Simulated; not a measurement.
# AlH3 (singlet): from Hartree-Fock to the top rungs at distance Al1–H3 = 5.462 Å, aug-cc-pVDZ

How much of the correlation energy of AlH3 (singlet) does each wave-function method recover here?

The runs use an electronic-structure code, Gaussian basis; aug-cc-pVDZ, core rule «outside noble gas», up to 5 orbitals frozen.

Plan: UHF; CCSD(T) on RHF; CCSD(T) on UHF; BCCD(T) on RHF; CISD; CCSDT(Q) on RHF; CCSDT(Q) on UHF; CCSDTQ on RHF; CASSCF and MRCISD+Q, 2 electrons in 2 orbitals; CASSCF and NEVPT2, 2 electrons in 2 orbitals; CASSCF and MRCISD+Q, 6 electrons in 7 orbitals; CASSCF and MRCISD+Q(relaxed), 6 electrons in 7 orbitals; CASSCF and NEVPT2, 6 electrons in 7 orbitals; Full CI.

9 further runs of the same task are left out: 9 for a known fault of the program.

**1. The system**

The geometry derives from a PBE0/def2-TZVP stationary point (not a proven minimum). One bond is set to the value named and the two fragments are kept rigid.

4 atoms, charge 0, spin multiplicity 1.

Atoms are counted from 1 here; the program's logs count them from 0.

Bond lengths: Al1–H2 1.586 Å, Al1–H4 1.586 Å. Angles: H2–Al1–H4 120.0°.

In the tables R marks a restricted determinant and U an unrestricted one; 'pair' is the active space of 2 electrons in 2 orbitals; 'valence' is the active space of 6 electrons in 7 orbitals; energies count from the table's Hartree-Fock row.

**2. UHF**

in.yaml

```yaml
crystal:
  periodic: [false, false, false]
  atoms:
    - {symbol: Al, position_ang: [0.066171, -0.112140, 0.000229]}
    - {symbol: H, position_ang: [1.651947, -0.097089, 0.000146]}
    - {symbol: H, position_ang: [-2.709601, 4.591948, -0.009380]}
    - {symbol: H, position_ang: [-0.713682, -1.492985, 0.003102]}
basis:
  gaussian: {orbitals: aug-cc-pVDZ}
magnetization: {spin_polarized: true, initial_magnetization: 0}
hamiltonian: {xc: hf}
output: {orbitals: {seedname: orbitals}}
```

Command:

```sh
$ dft run in.yaml --threads 1 --pin off --events-out ev --progress --plain --max-ram 4096MiB --backend cpu
```

Standard output:

```text
Functional definition: HF
  name "HF"
  cite "Fock, Z. Phys. 61, 126 (1930) doi:10.1007/BF01340294"
  parent pbe
  exchange = exact_x
  correlation = 0
627 factors; their error is unknown
mean field evaluation 1: about -6619.9952 eV, gradient 9.4e0 eV
mean field evaluation 2: about -6613.9445 eV, gradient 1.1e1 eV
mean field evaluation 4: about -6621.9225 eV, gradient 4.5e0 eV
mean field evaluation 8: about -6622.5740 eV, gradient 3.1e-1 eV
mean field evaluation 16: about -6622.8173 eV, gradient 1.6e-3 eV
mean field evaluation 32: about -6626.3036 eV, gradient 2.4e0 eV
mean field -6626.67863722 eV, -243.5259481938 hartree, gradient 1.6e-5 eV, S^2 1.003333; 2 other end points of the search recorded, 0 dependent functions left out
reference -6626.67863722 eV, -243.5259481938 hartree; 8, 8 occupied and 46, 46 virtual orbitals, 627 factors
Total energy: -6626.67863722 eV, -243.5259481938 hartree
```

Wall time 1.2 s (1 thread of AMD EPYC 7R13, shared host).

From the report: ⟨S²⟩ of the determinant 1.003 (pure singlet: 0.00). The determinant is far from a pure spin state, so its energy mixes those of several spin states (harmless only where they are near-degenerate, as at dissociation).

The unrestricted solution breaks the spin symmetry, so the restricted determinant is unstable here.

**3. CCSD(T) on RHF**

Edit in.yaml of step 2 so:

```diff
@@ -9,4 +9,3 @@
   gaussian: {orbitals: aug-cc-pVDZ}
-magnetization: {spin_polarized: true, initial_magnetization: 0}
-hamiltonian: {xc: hf}
-output: {orbitals: {seedname: orbitals}}
+magnetization: {spin_polarized: false}
+correlation: {method: ccsd_t, electrons: outside_noble_gas}
```

Same command.

Standard output (excerpt; [...] marks lines left out):

```text
Functional definition: HF
  name "HF"
  cite "Fock, Z. Phys. 61, 126 (1930) doi:10.1007/BF01340294"
  parent pbe
[...]
522 factors; integrals over basis functions are off by at most 5.2e-4 eV
[...]
mean field -6622.81769403 eV, -243.3840611487 hartree, gradient 4.6e-7 eV, S^2 0.000000; 2 other end points of the search recorded, 0 dependent functions left out; unrestricted orbitals would lower it
determinant -6622.81769403 eV, -243.3840611487 hartree, with singles and doubles -6627.68788262 eV, -243.5630372782 hartree
determinant -6622.28869645 eV, -243.3646208460 hartree, with singles and doubles -6627.41032634 eV, -243.5528372730 hartree
determinant -6621.64577382 eV, -243.3409938752 hartree, with singles and doubles -6623.82242917 eV, -243.4209844839 hartree
determinant -6622.81769403 eV, -243.3840611487 hartree, with singles and doubles -6628.54035727 eV, -243.5943651436 hartree
determinant -6622.28869645 eV, -243.3646208460 hartree, with singles and doubles -6628.52921518 eV, -243.5939556792 hartree
[...]
unrestricted determinant -6626.67907004 eV, -243.5259640997 hartree, S^2 1.0033
5 core orbitals not correlated: weight in the atoms' cores, before any rotation towards them, 1.000 or more for the frozen orbitals, at most 0.000 for the correlated occupied ones
reference -6622.81769403 eV, -243.3840611487 hartree; 3, 3 occupied and 46, 46 virtual orbitals, 522 factors
second order -3.81820481 eV of doubles, -0.00000000 eV of singles
cycle   1  -3.35773506 eV  change    -1.0e0 eV  update   1.7e-1
[...]
cycle  22  -5.72266130 eV  change   -1.8e-6 eV  update   3.4e-7
perturbative correction -0.72242698 eV, -0.0265487018 hartree
WARN: the results are in doubt because among natural orbitals full CI differs from the method by +0.080 eV
Total energy: -6629.26278231 eV, -243.6209137744 hartree
In doubt: among natural orbitals full CI differs from the method by +0.080 eV
```

It took 3 s on 1 thread of AMD EPYC 7R13, shared host.

From the report: correlation -6.4451 eV; T1 0.181; largest double amplitude 1.04. Mind the lines of doubt at the end of the log.

**4. CCSD(T) on UHF**

Edit in.yaml of step 3 so:

```diff
@@ -9,3 +9,3 @@
   gaussian: {orbitals: aug-cc-pVDZ}
-magnetization: {spin_polarized: false}
+magnetization: {spin_polarized: true, initial_magnetization: 0}
 correlation: {method: ccsd_t, electrons: outside_noble_gas}
```

Launched as before.

Standard output (excerpt; [...] marks lines left out):

```text
Functional definition: HF
  name "HF"
  cite "Fock, Z. Phys. 61, 126 (1930) doi:10.1007/BF01340294"
  parent pbe
[...]
522 factors; integrals over basis functions are off by at most 5.2e-4 eV
[...]
mean field -6626.67907004 eV, -243.5259640997 hartree, gradient 2.9e-6 eV, S^2 1.003333; 8 other end points of the search recorded, 0 dependent functions left out
determinant -6626.67907004 eV, -243.5259640997 hartree, with singles and doubles -6628.82940265 eV, -243.6049873654 hartree
determinant -6624.75701494 eV, -243.4553298773 hartree, with singles and doubles -6627.11849516 eV, -243.5421126748 hartree
determinant -6622.81769403 eV, -243.3840611487 hartree, with singles and doubles -6627.68236830 eV, -243.5628346305 hartree
5 core orbitals not correlated: weight in the atoms' cores, before any rotation towards them, 1.000 or more for the frozen orbitals, at most 0.000 for the correlated occupied ones
reference -6626.67907004 eV, -243.5259640997 hartree; 3, 3 occupied and 46, 46 virtual orbitals, 522 factors
second order -1.59138055 eV of doubles, -0.00000000 eV of singles
cycle   1  -2.12925854 eV  change   -8.6e-2 eV  update   1.6e-2
[...]
cycle  14  -2.13782971 eV  change    7.7e-7 eV  update   5.8e-6
perturbative correction -0.03266275 eV, -0.0012003340 hartree
Total energy: -6628.84956251 eV, -243.6057282265 hartree
```

Wall time 4 s (1 thread of AMD EPYC 7R13, shared host).

From the report: ⟨S²⟩ of the determinant 1.003 (pure singlet: 0.00); correlation -2.1705 eV; T1 0.013; largest double amplitude 0.02. The determinant is far from a pure spin state, so its energy mixes those of several spin states (harmless only where they are near-degenerate, as at dissociation).

**5. BCCD(T) on RHF**

Edit in.yaml of step 4 so:

```diff
@@ -9,3 +9,3 @@
   gaussian: {orbitals: aug-cc-pVDZ}
-magnetization: {spin_polarized: true, initial_magnetization: 0}
-correlation: {method: ccsd_t, electrons: outside_noble_gas}
+magnetization: {spin_polarized: false}
+correlation: {method: bccd_t, electrons: outside_noble_gas}
```

Launched as before.

Standard output (excerpt; [...] marks lines left out):

```text
Functional definition: HF
  name "HF"
  cite "Fock, Z. Phys. 61, 126 (1930) doi:10.1007/BF01340294"
  parent pbe
[...]
522 factors; integrals over basis functions are off by at most 5.2e-4 eV
[...]
mean field -6622.81769403 eV, -243.3840611487 hartree, gradient 4.6e-7 eV, S^2 0.000000; 2 other end points of the search recorded, 0 dependent functions left out; unrestricted orbitals would lower it
determinant -6622.81769403 eV, -243.3840611487 hartree, with singles and doubles -6627.68788262 eV, -243.5630372782 hartree
determinant -6622.28869645 eV, -243.3646208460 hartree, with singles and doubles -6627.41032634 eV, -243.5528372730 hartree
determinant -6621.64577382 eV, -243.3409938752 hartree, with singles and doubles -6623.82242917 eV, -243.4209844839 hartree
determinant -6622.81769403 eV, -243.3840611487 hartree, with singles and doubles -6628.54035727 eV, -243.5943651436 hartree
determinant -6622.28869645 eV, -243.3646208460 hartree, with singles and doubles -6628.52921518 eV, -243.5939556792 hartree
[...]
unrestricted determinant -6626.67907004 eV, -243.5259640997 hartree, S^2 1.0033
5 core orbitals not correlated: weight in the atoms' cores, before any rotation towards them, 1.000 or more for the frozen orbitals, at most 0.000 for the correlated occupied ones
reference -6622.81769403 eV, -243.3840611487 hartree; 3, 3 occupied and 46, 46 virtual orbitals, 522 factors
second order -3.81820481 eV of doubles, -0.00000000 eV of singles
cycle   1  -5.70397337 eV  change    1.9e-2 eV  update   4.2e-1
[...]
cycle  22  -5.73202628 eV  change    2.3e-6 eV  update   6.0e-7
perturbative correction -0.40236047 eV, -0.0147864745 hartree
WARN: these amplitudes may be one of several solutions (largest doubles amplitude 0.87, level shift 6.09 eV)
Total energy: -6628.95208078 eV, -243.6094957037 hartree
```

Run time: 3.2 s. Hardware: 1 thread of AMD EPYC 7R13, shared host.

From the report: correlation -6.1344 eV; largest double amplitude 0.87. The report flags that the cluster equations may have other roots.

**6. CISD**

Edit in.yaml of step 5 so:

```diff
@@ -9,3 +9,2 @@
   gaussian: {orbitals: aug-cc-pVDZ}
-magnetization: {spin_polarized: false}
-correlation: {method: bccd_t, electrons: outside_noble_gas}
+correlation: {active_space: {ras: {orbitals: [3, 0, 46], electrons: 6, max_holes: 2, max_particles: 2}, fixed_orbitals: true}}
```

Same command.

Standard output:

```text
Functional definition: HF
  name "HF"
  cite "Fock, Z. Phys. 61, 126 (1930) doi:10.1007/BF01340294"
  parent pbe
  exchange = exact_x
  correlation = 0
522 factors; integrals over basis functions are off by at most 5.2e-4 eV
mean field evaluation 1: about -6620.2378 eV, gradient 1.3e1 eV
mean field evaluation 2: about -6620.2374 eV, gradient 1.3e1 eV
mean field evaluation 4: about -6621.1276 eV, gradient 9.7e0 eV
mean field evaluation 8: about -6622.8146 eV, gradient 6.5e-1 eV
mean field evaluation 16: about -6622.8177 eV, gradient 4.6e-7 eV
mean field -6622.81769403 eV, -243.3840611487 hartree, gradient 4.6e-7 eV, S^2 0.000000; 0 other end points of the search recorded, 0 dependent functions left out
reference -6622.81769403 eV, -243.3840611487 hartree; 8, 8 occupied and 46, 46 virtual orbitals, 522 factors
state -6627.69046201 eV, -243.5631320688 hartree
Total energy: -6627.69046201 eV, -243.5631320688 hartree
```

Run time: 0.94 s. Hardware: 1 thread of AMD EPYC 7R13, shared host.

From the report: 7,609 determinants.

**7. CCSDT(Q) on RHF**

Edit in.yaml of step 6 so:

```diff
@@ -9,2 +9,3 @@
   gaussian: {orbitals: aug-cc-pVDZ}
-correlation: {active_space: {ras: {orbitals: [3, 0, 46], electrons: 6, max_holes: 2, max_particles: 2}, fixed_orbitals: true}}
+magnetization: {spin_polarized: false}
+correlation: {method: ccsdt_q, electrons: outside_noble_gas}
```

Same command.

Standard output (excerpt; [...] marks lines left out):

```text
Functional definition: HF
  name "HF"
  cite "Fock, Z. Phys. 61, 126 (1930) doi:10.1007/BF01340294"
  parent pbe
[...]
897 factors; integrals over basis functions are off by at most 2.4e-7 eV
[...]
mean field -6622.81771573 eV, -243.3840619460 hartree, gradient 4.8e-7 eV, S^2 0.000000; 2 other end points of the search recorded, 0 dependent functions left out; unrestricted orbitals would lower it
determinant -6622.81771573 eV, -243.3840619460 hartree, with singles and doubles -6627.68789778 eV, -243.5630378353 hartree
determinant -6622.28871827 eV, -243.3646216480 hartree, with singles and doubles -6627.41034583 eV, -243.5528379892 hartree
determinant -6621.64579565 eV, -243.3409946776 hartree, with singles and doubles -6623.82246062 eV, -243.4209856396 hartree
determinant -6622.81771573 eV, -243.3840619460 hartree, with singles and doubles -6628.54037239 eV, -243.5943656994 hartree
determinant -6622.28871827 eV, -243.3646216480 hartree, with singles and doubles -6628.52924647 eV, -243.5939568293 hartree
[...]
unrestricted determinant -6626.67909476 eV, -243.5259650080 hartree, S^2 1.0033
5 core orbitals not correlated: weight in the atoms' cores, before any rotation towards them, 1.000 or more for the frozen orbitals, at most 0.000 for the correlated occupied ones
reference -6622.81771573 eV, -243.3840619460 hartree; 3, 3 occupied and 46, 46 virtual orbitals, 897 factors
second order -3.81822098 eV of doubles, -0.00000000 eV of singles
cycle   1  -3.35773558 eV  change    -1.0e0 eV  update   1.7e-1
[...]
cycle  24  -6.03208209 eV  change    2.7e-8 eV  update   1.4e-7
perturbative correction -0.03903761 eV, -0.0014346057 hartree
WARN: these amplitudes may be one of several solutions (largest doubles amplitude 1.10, level shift 6.09 eV)
Total energy: -6628.88883543 eV, -243.6071714798 hartree
```

Wall time 14 s (1 thread of AMD EPYC 7R13, shared host); peak memory 0.26 GiB.

From the report: correlation -6.0711 eV; T1 0.184; largest double amplitude 1.10. The report flags that the cluster equations may have other roots.

**8. CCSDT(Q) on UHF**

Edit in.yaml of step 7 so:

```diff
@@ -9,3 +9,3 @@
   gaussian: {orbitals: aug-cc-pVDZ}
-magnetization: {spin_polarized: false}
+magnetization: {spin_polarized: true, initial_magnetization: 0}
 correlation: {method: ccsdt_q, electrons: outside_noble_gas}
```

The command is unchanged.

Standard output (excerpt; [...] marks lines left out):

```text
Functional definition: HF
  name "HF"
  cite "Fock, Z. Phys. 61, 126 (1930) doi:10.1007/BF01340294"
  parent pbe
[...]
897 factors; integrals over basis functions are off by at most 2.4e-7 eV
[...]
mean field -6626.67909476 eV, -243.5259650080 hartree, gradient 2.9e-6 eV, S^2 1.003333; 8 other end points of the search recorded, 0 dependent functions left out
determinant -6626.67909476 eV, -243.5259650080 hartree, with singles and doubles -6628.82942835 eV, -243.6049883101 hartree
determinant -6624.75703771 eV, -243.4553307143 hartree, with singles and doubles -6627.11851798 eV, -243.5421135134 hartree
determinant -6622.81771573 eV, -243.3840619460 hartree, with singles and doubles -6627.68239200 eV, -243.5628355016 hartree
5 core orbitals not correlated: weight in the atoms' cores, before any rotation towards them, 1.000 or more for the frozen orbitals, at most 0.000 for the correlated occupied ones
reference -6626.67909476 eV, -243.5259650080 hartree; 3, 3 occupied and 46, 46 virtual orbitals, 897 factors
second order -1.59138530 eV of doubles, -0.00000000 eV of singles
cycle   1  -1.96864424 eV  change   -3.8e-1 eV  update   5.3e-2
[...]
cycle  29  -2.18388445 eV  change   -2.1e-8 eV  update   3.7e-7
perturbative correction -0.00052976 eV, -0.0000194683 hartree
Total energy: -6628.86350897 eV, -243.6062407497 hartree
```

Run time: 30 s. Hardware: 1 thread of AMD EPYC 7R13, shared host; peak memory 0.38 GiB.

From the report: ⟨S²⟩ of the determinant 1.003 (pure singlet: 0.00); correlation -2.1844 eV; T1 0.014; largest double amplitude 0.03. The determinant is far from a pure spin state, so its energy mixes those of several spin states (harmless only where they are near-degenerate, as at dissociation).

**9. CCSDTQ on RHF**

Edit in.yaml of step 8 so:

```diff
@@ -9,3 +9,3 @@
   gaussian: {orbitals: aug-cc-pVDZ}
-magnetization: {spin_polarized: true, initial_magnetization: 0}
-correlation: {method: ccsdt_q, electrons: outside_noble_gas}
+magnetization: {spin_polarized: false}
+correlation: {method: ccsdtq, electrons: outside_noble_gas}
```

Command:

```sh
$ dft run in.yaml --threads 2 --pin off --events-out ev --progress --plain --max-ram 24576MiB --backend cuda --devices 0, --max-vram 18GiB
```

Standard output (excerpt; [...] marks lines left out):

```text
Functional definition: HF
  name "HF"
  cite "Fock, Z. Phys. 61, 126 (1930) doi:10.1007/BF01340294"
  parent pbe
[...]
897 factors; integrals over basis functions are off by at most 2.4e-7 eV
[...]
mean field -6622.81771573 eV, -243.3840619460 hartree, gradient 4.8e-7 eV, S^2 0.000000; 2 other end points of the search recorded, 0 dependent functions left out; unrestricted orbitals would lower it
determinant -6622.81771573 eV, -243.3840619460 hartree, with singles and doubles -6627.68789016 eV, -243.5630375552 hartree
determinant -6622.28871827 eV, -243.3646216480 hartree, with singles and doubles -6627.41033837 eV, -243.5528377150 hartree
determinant -6621.64579565 eV, -243.3409946776 hartree, with singles and doubles -6623.82246061 eV, -243.4209856393 hartree
determinant -6622.81771573 eV, -243.3840619460 hartree, with singles and doubles -6628.54035092 eV, -243.5943649102 hartree
determinant -6622.28871827 eV, -243.3646216480 hartree, with singles and doubles -6628.52921748 eV, -243.5939557639 hartree
[...]
unrestricted determinant -6626.67909476 eV, -243.5259650080 hartree, S^2 1.0033
5 core orbitals not correlated: weight in the atoms' cores, before any rotation towards them, 1.000 or more for the frozen orbitals, at most 0.000 for the correlated occupied ones
reference -6622.81771573 eV, -243.3840619460 hartree; 3, 3 occupied and 46, 46 virtual orbitals, 897 factors
second order -3.81822098 eV of doubles, -0.00000000 eV of singles
cycle   1  -3.35773557 eV  change    -1.0e0 eV  update   1.7e-1
[...]
cycle  25  -6.04653291 eV  change    1.1e-8 eV  update   1.2e-7
WARN: these amplitudes may be one of several solutions (largest doubles amplitude 1.11, level shift 6.09 eV)
Total energy: -6628.86424864 eV, -243.6062679319 hartree
```

Run time: 8.5 s. Hardware: 1 × H100 (card shared with other runs) with 2 threads of AMD EPYC 7R13, shared host; peak host memory 0.84 GiB.

From the report: correlation -6.0465 eV; T1 0.183; largest double amplitude 1.11. The report flags that the cluster equations may have other roots.

**10. CASSCF and MRCISD+Q, 2 electrons in 2 orbitals**

Edit in.yaml of step 9 so:

```diff
@@ -9,3 +9,2 @@
   gaussian: {orbitals: aug-cc-pVDZ}
-magnetization: {spin_polarized: false}
-correlation: {method: ccsdtq, electrons: outside_noble_gas}
+correlation: {method: fic_mrcisd_q, electrons: outside_noble_gas, active_space: {window: {electrons: 2, orbitals: 2}}}
```

Same command.

Standard output (excerpt; [...] marks lines left out):

```text
Functional definition: HF
  name "HF"
  cite "Fock, Z. Phys. 61, 126 (1930) doi:10.1007/BF01340294"
  parent pbe
[...]
522 factors; integrals over basis functions are off by at most 5.2e-4 eV
[...]
mean field -6622.81769403 eV, -243.3840611487 hartree, gradient 4.6e-7 eV, S^2 0.000000; 0 other end points of the search recorded, 0 dependent functions left out; unrestricted orbitals would lower it
reference -6622.81769403 eV, -243.3840611487 hartree; 8, 8 occupied and 46, 46 virtual orbitals, 522 factors
state -6626.65579019 eV, -243.5251085807 hartree
contracted CI cycle   1: correlation 0.00000000 eV, 0.0000000000 hartree, residual 1.03e1 eV
contracted CI cycle   2: correlation -2.04554605 eV, -0.0751724310 hartree, residual 1.57e0 eV
contracted CI cycle   3: correlation -2.10079855 eV, -0.0772029227 hartree, residual 3.92e-1 eV
contracted CI cycle   4: correlation -2.10592494 eV, -0.0773913140 hartree, residual 1.64e-1 eV
contracted CI cycle   5: correlation -2.10658831 eV, -0.0774156926 hartree, residual 4.92e-2 eV
contracted CI cycle   6: correlation -2.10665049 eV, -0.0774179774 hartree, residual 1.80e-2 eV
contracted CI cycle   7: correlation -2.10665945 eV, -0.0774183069 hartree, residual 6.29e-3 eV
contracted CI cycle   8: correlation -2.10666047 eV, -0.0774183443 hartree, residual 2.25e-3 eV
contracted CI cycle   9: correlation -2.10666060 eV, -0.0774183491 hartree, residual 5.81e-4 eV
state -6626.65579019 eV, -243.5251085807 hartree; corrected -6628.88532507 eV, -243.6070424766 hartree
Total energy: -6628.88532507 eV, -243.6070424766 hartree
```

Wall time 3.6 s (1 × H100 (card shared with other runs) with 2 threads of AMD EPYC 7R13, shared host); peak host memory 0.8 GiB.

From the report: 4 determinants; active occupations 1.05, 0.95.

**11. CASSCF and NEVPT2, 2 electrons in 2 orbitals**

Edit in.yaml of step 10 so:

```diff
@@ -9,2 +9,2 @@
   gaussian: {orbitals: aug-cc-pVDZ}
-correlation: {method: fic_mrcisd_q, electrons: outside_noble_gas, active_space: {window: {electrons: 2, orbitals: 2}}}
+correlation: {method: sc_nevpt2, electrons: outside_noble_gas, active_space: {window: {electrons: 2, orbitals: 2}}}
```

Command:

```sh
$ dft run in.yaml --threads 1 --pin off --events-out ev --progress --plain --max-ram 4096MiB --backend cpu
```

Standard output:

```text
Functional definition: HF
  name "HF"
  cite "Fock, Z. Phys. 61, 126 (1930) doi:10.1007/BF01340294"
  parent pbe
  exchange = exact_x
  correlation = 0
522 factors; integrals over basis functions are off by at most 5.2e-4 eV
mean field evaluation 1: about -6620.2378 eV, gradient 1.3e1 eV
mean field evaluation 2: about -6620.2374 eV, gradient 1.3e1 eV
mean field evaluation 4: about -6621.1276 eV, gradient 9.7e0 eV
mean field evaluation 8: about -6622.8146 eV, gradient 6.5e-1 eV
mean field evaluation 16: about -6622.8177 eV, gradient 4.6e-7 eV
mean field -6622.81769403 eV, -243.3840611487 hartree, gradient 4.6e-7 eV, S^2 0.000000; 0 other end points of the search recorded, 0 dependent functions left out; unrestricted orbitals would lower it
reference -6622.81769403 eV, -243.3840611487 hartree; 8, 8 occupied and 46, 46 virtual orbitals, 522 factors
state -6626.65579019 eV, -243.5251085807 hartree
state -6626.65579019 eV, -243.5251085807 hartree; corrected -6628.26284722 eV, -243.5841668374 hartree
Total energy: -6628.26284722 eV, -243.5841668374 hartree
```

Wall time 0.55 s (1 thread of AMD EPYC 7R13, shared host).

From the report: 4 determinants; active occupations 1.05, 0.95.

(Continued in part 2 of 2.)
